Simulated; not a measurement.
### Question
Rb (bcc (W type), Im-3m) is relaxed with plane-wave PAW PBEsol. What lattice parameters of the conventional cell result?

### Answer
a = 5.573 Å.

Measured, for comparison: a (Å) 5.576 [static lattice; 0 K; as given in Gábor I. Csonka, John P. Perdew, Adrienn Ruzsinszky et al., Physical Review B (2009), arXiv:0903.4037] against 5.573. The calculation is for a static lattice.

The cell was relaxed with PBEsol under the symmetry of its start.

Potentials: the earlier of the program's two PAW sets. The files were generated under PBE; for other functionals the program regenerates the frozen cores, and for LDA and PBEsol the local potential too.
